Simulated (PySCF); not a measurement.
# Sulfur monoxide (SO) (triplet): EPR parameters at several levels of theory

Aim: compute the EPR parameters of Sulfur monoxide (SO) (triplet) (`O=S`) at several levels, and see how far they spread and what each costs.

The runs use PySCF 2.14.0, with density-fitted response routines of our own; the level of theory stands in each step. All values are computed, except where a source is named. Atoms count from 0, in the outputs and in this text.

**What is known from experiment.**

Sulphur monoxide is a diatomic radical with a X ³Σ⁻ ground state. The ground-state values below come from millimetre-wave to terahertz rotational spectroscopy of the gas at room temperature, the radical being made in a DC discharge [1]. Their uncertainties are one standard deviation.

The rotational constant B of the ground vibrational level is 21523.55568 ± 0.00026 MHz for ³²S¹⁶O, 21102.73094 ± 0.00043 MHz for ³⁴S¹⁶O, 20677.80826 ± 0.00076 MHz for ³²S¹⁷O and 19929.27860 ± 0.00042 MHz for ³²S¹⁸O [1]. Zero-point vibration places B for the main species roughly 0.4% below the equilibrium constant, a difference far larger than the experimental error.

The electron spin-spin constant λ, equal to half the zero-field splitting parameter D, is 158254.386 ± 0.008 MHz (about 5.3 cm⁻¹) in ³²S¹⁶O and 158236.11 ± 0.04 MHz in ³²S¹⁸O [1]. For ¹⁷O in ³²S¹⁷O, the hyperfine structure gives a Fermi contact constant b_F of −39.784 ± 0.017 MHz, a dipolar constant c of 95.359 ± 0.030 MHz and a quadrupole coupling eQq of −3.737 ± 0.078 MHz [1].

Excited states of ³²S¹⁶O were measured by Fourier-transform ultraviolet absorption in a microwave discharge seeded with SO₂ [2]. The term energies of single vibrational levels, counted from the minimum of the ground-state potential, are 39491.262 ± 0.027 cm⁻¹ for A ³Π (v=2), 44954.26 ± 0.16 cm⁻¹ for B ³Σ⁻ (v=5) and 45420.583 ± 0.079 cm⁻¹ for C ³Π (v=1) [2]. They are therefore neither equilibrium term energies nor transition energies from the lowest level. The rotational constants of the same levels are 0.56824 ± 0.00010, 0.4738 ± 0.0005 and 0.56302 ± 0.00024 cm⁻¹ respectively [2].

The spin-orbit constant is 155.416 ± 0.016 cm⁻¹ in A (v=2) and −181.858 ± 0.092 cm⁻¹ in C (v=1), while λ is 3.051 ± 0.012 cm⁻¹ in B (v=8) [2]. The constants given for the B and C levels are deperturbed: the effect of interactions between levels has been removed through a model [2].

Morse potentials give equilibrium bond lengths of 1.77526 ± 0.00005 Å for the B state, valid up to v=14, and 1.65708 ± 0.00006 Å for the C state, valid up to v=4 [2]. Both lengths depend on the assumed form of the curve.

A further absorption band has been tentatively assigned to a ¹Π upper state. Under that assumption the state has an equilibrium term energy of 55397 ± 5 cm⁻¹, a harmonic wavenumber of 1321 ± 5 cm⁻¹ and an equilibrium rotational constant of 0.766 ± 0.010 cm⁻¹ [2]. These three constants stand or fall with the assignment.

Sources

[1] "Rare isotopic species of sulphur monoxide: the rotational spectrum in the THz region" (2015, arXiv:1509.06566)
[2] "Ultraviolet photoabsorption in the $B\,{}^3{\Sigma}^- - X\,{}^3{\Sigma}^-$ and $C\,{}^3{\Pi} - X\,{}^3{\Sigma}^-$ band systems of SO sulphur isotopologues" (2023, arXiv:2301.05230)

This is context; the session makes no direct comparison.

## Step 1: The molecule as given

2 atoms, charge 0, multiplicity 3; geometry from: GFN2-xTB.

Bonds of the start (Å): O0–S1 1.47.

## Step 2: Relaxing the molecule at PBE0-D3(BJ)/def2-SVP

What the job is given:

```
{"job": {"xc": "PBE0", "basis": "def2-SVP", "d3": "d3bj", "grid": 1, "kind": "geom"}, "charge": 0, "multiplicity": 3}
O      0.736210    -0.006680    -0.004600
S     -0.730700     0.009220    -0.023690
```

Output:

```text
step   0  E = -472.94982864  max force = 0.041195
step   1  E = -472.95103019  max force = 0.011213
step   2  E = -472.95113670  max force = 0.001056
step   3  E = -472.95113785  max force = 0.000029
optimisation converged
```

Run time: 1.6 s. Hardware: 1 thread, shared host.

Relaxation path:

```csv
step,energy from step 0 (eV),largest force component (eV/Å)
0,0.0000,2.1183
1,-0.0327,0.5766
2,-0.0356,0.0543
3,-0.0356,0.0015
```

The bond:

```csv
bond,before (Å),after (Å),change (Å)
O0–S1,1.467,1.502,+0.035
```

The final coordinates are the input of the step that follows.

```csv
at the end point,value
point group (found at 0.08 Å tolerance),C∞v
"rotational constants (GHz, main isotopes)","21.016, 21.016"
dipole moment (D),1.67
⟨S²⟩,2.007
```

## Step 3: g tensor and hyperfine couplings: B3LYP/IGLO-III

What the job is given:

```
{"job": {"kind": "epr"}, "charge": 0, "multiplicity": 3}
O      0.753549    -0.007897    -0.003173
S     -0.748039     0.010437    -0.025117
```

With the program's defaults for keys left out, this is: UKS B3LYP, IGLO-III on O S, non-relativistic, mean-field spin-orbit, GIAO.

Output:

```text
UKS, coarse grid
  cycle   1  E = -473.30156448  |g| = 5.63e-01
  cycle   2  E = -472.37471252  |g| = 1.54e+00
  cycle   3  E = -473.42339948  |g| = 5.75e-02
  cycle   4  E = -473.42468174  |g| = 4.28e-02
  cycle   5  E = -473.42539951  |g| = 1.54e-02
  cycle   6  E = -473.42550429  |g| = 3.50e-03
  cycle   7  E = -473.42551037  |g| = 7.29e-04
UKS, final grid
  cycle   1  E = -473.42550199  |g| = 5.45e-04
  cycle   2  E = -473.42550165  |g| = 1.09e-03
  cycle   3  E = -473.42550208  |g| = 2.54e-04
  cycle   4  E = -473.42550210  |g| = 4.10e-05
  cycle   5  E = -473.42550210  |g| = 9.44e-06
internal stability: stable
E = -473.42550210 Eh   <S^2> = 2.0089 (exact 2.0000)
g shifts (ppm)      1          2          3
  rmc          -282       -282       -282
  gc             60         13         13
  oz_so          -0       4647       4647
  total        -222       4378       4378
hyperfine (MHz)  atom isotope    a_iso     a_fc   dipolar eigenvalues
    0   17O     -28.03     -27.64    -32.64    -32.64     65.29
    1   33S       6.24       7.19    -63.89     31.95     31.95
zero-field splitting (cm-1)  D = 9.4244  E = 0.0000  (spin-spin 0.6160, spin-orbit 8.8084)
```

Wall time 3.7 s (1 thread, shared host).

Principal g values 2.00210, 2.00670, 2.00670; g(iso) = 2.00516, against 2.00232 for a free electron.

Hyperfine couplings, nucleus by nucleus at this fixed geometry (no averaging over rotations):

```csv
nuclei,isotope,a(iso) (MHz),"a(iso) (G, at g = 2.0023)",largest dipolar term (MHz)
O0,17O,-28.0,-10.0,65.3
S1,33S,6.2,2.2,-63.9
```

Zero-field splitting: D = 9.424 cm⁻¹ (spin-spin 0.616, spin-orbit 8.808), E = 0.000 cm⁻¹.

Mulliken spin populations:

```csv
atom,value (e)
O0,0.67
S1,1.33
```

## Step 4: EPR parameters: PBE/IGLO-III

What the job is given:

```
{"job": {"kind": "epr", "xc": "PBE"}, "charge": 0, "multiplicity": 3}
O      0.753549    -0.007897    -0.003173
S     -0.748039     0.010437    -0.025117
```

Level: UKS PBE, IGLO-III on O S, non-relativistic, mean-field spin-orbit, GIAO.

Output:

```text
UKS, coarse grid
  cycle   1  E = -473.02617809  |g| = 6.11e-01
  cycle   2  E = -471.26393658  |g| = 1.97e+00
  cycle   3  E = -473.16568991  |g| = 7.42e-02
  cycle   4  E = -473.16625581  |g| = 7.47e-02
  cycle   5  E = -473.16875587  |g| = 2.32e-02
  cycle   6  E = -473.16897824  |g| = 5.13e-03
  cycle   7  E = -473.16898901  |g| = 1.12e-03
  cycle   8  E = -473.16898873  |g| = 9.90e-05
UKS, final grid
  cycle   1  E = -473.16897603  |g| = 1.71e-04
  cycle   2  E = -473.16897585  |g| = 6.80e-04
  cycle   3  E = -473.16897604  |g| = 2.20e-05
  cycle   4  E = -473.16897604  |g| = 2.49e-06
internal stability: stable
E = -473.16897604 Eh   <S^2> = 2.0040 (exact 2.0000)
g shifts (ppm)      1          2          3
  rmc          -270       -270       -270
  gc             58         10         10
  oz_so          -0       4312       4312
  total        -211       4052       4052
hyperfine (MHz)  atom isotope    a_iso     a_fc   dipolar eigenvalues
    0   17O     -13.18     -12.79    -31.39    -31.39     62.78
    1   33S      -7.99      -7.02    -60.94     30.47     30.47
zero-field splitting (cm-1)  D = 8.7996  E = 0.0000  (spin-spin 0.6125, spin-orbit 8.1870)
```

It took 2.2 s on 1 thread, shared host.

In short: g(iso) 2.00495.

## Step 5: EPR parameters: PBE0/IGLO-III

What the job is given:

```
{"job": {"kind": "epr", "xc": "PBE0"}, "charge": 0, "multiplicity": 3}
O      0.753549    -0.007897    -0.003173
S     -0.748039     0.010437    -0.025117
```

With the program's defaults for keys left out, this is: UKS PBE0, IGLO-III on O S, non-relativistic, mean-field spin-orbit, GIAO.

Output:

```text
UKS, coarse grid
  cycle   1  E = -473.08511648  |g| = 5.08e-01
  cycle   2  E = -472.45043618  |g| = 1.31e+00
  cycle   3  E = -473.18611443  |g| = 4.95e-02
  cycle   4  E = -473.18718347  |g| = 3.28e-02
  cycle   5  E = -473.18761273  |g| = 1.16e-02
  cycle   6  E = -473.18768235  |g| = 2.49e-03
  cycle   7  E = -473.18768677  |g| = 6.63e-04
UKS, final grid
  cycle   1  E = -473.18767691  |g| = 7.75e-04
  cycle   2  E = -473.18767574  |g| = 1.94e-03
  cycle   3  E = -473.18767718  |g| = 1.04e-04
  cycle   4  E = -473.18767718  |g| = 5.35e-05
  cycle   5  E = -473.18767719  |g| = 6.26e-06
internal stability: stable
E = -473.18767719 Eh   <S^2> = 2.0107 (exact 2.0000)
g shifts (ppm)      1          2          3
  rmc          -279       -279       -279
  gc             60         11         11
  oz_so          -0       4696       4696
  total        -219       4428       4428
hyperfine (MHz)  atom isotope    a_iso     a_fc   dipolar eigenvalues
    0   17O     -27.59     -27.22    -32.36    -32.36     64.72
    1   33S       0.89       1.78    -63.15     31.58     31.58
zero-field splitting (cm-1)  D = 8.4013  E = 0.0000  (spin-spin 0.6017, spin-orbit 7.7996)
```

Wall time 3.3 s (1 thread, shared host).

This run: g(iso) 2.00520.

## Step 6: EPR parameters: BHandHLYP/IGLO-III

What the job is given:

```
{"job": {"kind": "epr", "xc": "BHandHLYP"}, "charge": 0, "multiplicity": 3}
O      0.753549    -0.007897    -0.003173
S     -0.748039     0.010437    -0.025117
```

Method: UKS BHandHLYP, IGLO-III on O S, non-relativistic, mean-field spin-orbit, GIAO.

Output:

```text
UKS, coarse grid
  cycle   1  E = -473.27480451  |g| = 4.61e-01
  cycle   2  E = -473.05830715  |g| = 8.80e-01
  cycle   3  E = -473.36258442  |g| = 4.41e-02
  cycle   4  E = -473.36382566  |g| = 2.40e-02
  cycle   5  E = -473.36418849  |g| = 9.01e-03
  cycle   6  E = -473.36428091  |g| = 3.34e-03
  cycle   7  E = -473.36429461  |g| = 1.12e-03
  cycle   8  E = -473.36429630  |g| = 2.54e-04
UKS, final grid
  cycle   1  E = -473.36428991  |g| = 3.39e-04
  cycle   2  E = -473.36428982  |g| = 6.43e-04
  cycle   3  E = -473.36428996  |g| = 4.18e-05
  cycle   4  E = -473.36428997  |g| = 1.39e-05
internal stability: stable
E = -473.36428997 Eh   <S^2> = 2.0205 (exact 2.0000)
g shifts (ppm)      1          2          3
  rmc          -293       -293       -293
  gc             62         13         13
  oz_so          -0       5099       5100
  total        -230       4820       4821
hyperfine (MHz)  atom isotope    a_iso     a_fc   dipolar eigenvalues
    0   17O     -49.54     -49.22    -33.68    -33.68     67.36
    1   33S      18.16      18.97    -66.64     33.32     33.32
zero-field splitting (cm-1)  D = 8.6543  E = 0.0000  (spin-spin 0.6031, spin-orbit 8.0512)
```

It took 3.3 s on 1 thread, shared host.

Key values: g(iso) 2.00546.

## Step 7: EPR parameters: HF/IGLO-III

What the job is given:

```
{"job": {"kind": "epr", "xc": "HF"}, "charge": 0, "multiplicity": 3}
O      0.753549    -0.007897    -0.003173
S     -0.748039     0.010437    -0.025117
```

Level: UKS HF, IGLO-III on O S, non-relativistic, mean-field spin-orbit, GIAO.

Output:

```text
UKS, final grid
  cycle   1  E = -472.32537108  |g| = 3.62e-01
  cycle   2  E = -472.35515895  |g| = 3.08e-01
  cycle   3  E = -472.38917340  |g| = 5.74e-02
  cycle   4  E = -472.39179662  |g| = 2.59e-02
  cycle   5  E = -472.39269944  |g| = 1.22e-02
  cycle   6  E = -472.39303461  |g| = 7.85e-03
  cycle   7  E = -472.39321329  |g| = 3.28e-03
  cycle   8  E = -472.39325161  |g| = 9.52e-04
  cycle   9  E = -472.39325414  |g| = 4.68e-04
  cycle  10  E = -472.39325481  |g| = 1.60e-04
  cycle  11  E = -472.39325488  |g| = 5.05e-05
  cycle  12  E = -472.39325489  |g| = 1.60e-05
  cycle  13  E = -472.39325489  |g| = 7.01e-06
internal stability: stable
E = -472.39325489 Eh   <S^2> = 2.0570 (exact 2.0000)
g shifts (ppm)      1          2          3
  rmc          -310       -310       -310
  gc             66         11         11
  oz_so           0       5555       5556
  total        -244       5256       5258
hyperfine (MHz)  atom isotope    a_iso     a_fc   dipolar eigenvalues
    0   17O     -94.67     -94.73    -34.47    -34.47     68.94
    1   33S      35.60      36.03    -71.27     35.63     35.63
zero-field splitting (cm-1)  D = 5.6200  E = 0.0001  (spin-spin 0.5738, spin-orbit 5.0463)
```

Wall time 2.3 s (1 thread, shared host).

Key values: g(iso) 2.00574.

## Step 8: g tensor and hyperfine couplings: CAM-B3LYP/IGLO-III

What the job is given:

```
{"job": {"kind": "epr", "xc": "CAM-B3LYP"}, "charge": 0, "multiplicity": 3}
O      0.753549    -0.007897    -0.003173
S     -0.748039     0.010437    -0.025117
```

Method: UKS CAM-B3LYP, IGLO-III on O S, non-relativistic, mean-field spin-orbit, GIAO.

Output:

```text
UKS, coarse grid
  cycle   1  E = -473.30322689  |g| = 4.90e-01
  cycle   2  E = -473.02927132  |g| = 9.80e-01
  cycle   3  E = -473.39476635  |g| = 4.74e-02
  cycle   4  E = -473.39581166  |g| = 2.10e-02
  cycle   5  E = -473.39604208  |g| = 6.71e-03
  cycle   6  E = -473.39608215  |g| = 2.42e-03
  cycle   7  E = -473.39608789  |g| = 7.80e-04
UKS, final grid
  cycle   1  E = -473.39607916  |g| = 7.43e-04
  cycle   2  E = -473.39607877  |g| = 1.50e-03
  cycle   3  E = -473.39607953  |g| = 1.62e-04
  cycle   4  E = -473.39607958  |g| = 5.75e-05
  cycle   5  E = -473.39607958  |g| = 3.94e-06
internal stability: stable
E = -473.39607958 Eh   <S^2> = 2.0112 (exact 2.0000)
g shifts (ppm)      1          2          3
  rmc          -283       -283       -283
  gc             61         13         13
  oz_so           0       4777       4777
  total        -222       4507       4507
hyperfine (MHz)  atom isotope    a_iso     a_fc   dipolar eigenvalues
    0   17O     -27.79     -27.39    -32.54    -32.54     65.09
    1   33S       1.09       2.01    -65.47     32.74     32.74
zero-field splitting (cm-1)  D = 9.7028  E = 0.0000  (spin-spin 0.6108, spin-orbit 9.0920)
```

Run time: 4.1 s. Hardware: 1 thread, shared host.

This run: g(iso) 2.00525.

## Step 9: Comparing the runs: EPR parameters

g, ⟨S²⟩ and isotropic hyperfine couplings (MHz), with basis size and wall time:

```csv
run,g(iso),⟨S²⟩,17O O0,33S S1,functions,time
B3LYP/IGLO-III,2.00516,2.009,-28.0,6.2,79,3.7 s
PBE/IGLO-III,2.00495,2.004,-13.2,-8.0,79,2.2 s
PBE0/IGLO-III,2.00520,2.011,-27.6,0.9,79,3.3 s
BHandHLYP/IGLO-III,2.00546,2.020,-49.5,18.2,79,3.3 s
HF/IGLO-III,2.00574,2.057,-94.7,35.6,79,2.3 s
CAM-B3LYP/IGLO-III,2.00525,2.011,-27.8,1.1,79,4.1 s
```

## Step 10: Outcome

```
                            quantity                 value
                         point group                   C∞v
rotational constants (main isotopes)      21.02, 21.02 GHz
                        D, E (B3LYP)     9.424, 0.000 cm⁻¹
                      g(iso) (B3LYP)               2.00516
                                ⟨S²⟩    2.009 (exact 2.00)
                      largest a(iso)  17O on O0, -28.0 MHz
```

In words: Single values in the summary come from the first run of each kind that ended normally (B3LYP/IGLO-III), which need not be the best level. Relaxing lowered the energy by 0.036 eV in 3 steps; the close pair that moved most is O0–S1, from 1.467 to 1.502 Å. The largest share of the spin, 1.33 e, sits on S1. The isotropic g lies 2.8 ppt above the free-electron value. The coupling of 17O on O0 runs from -94.7 (HF/IGLO-III) to -13.2 MHz (PBE/IGLO-III).
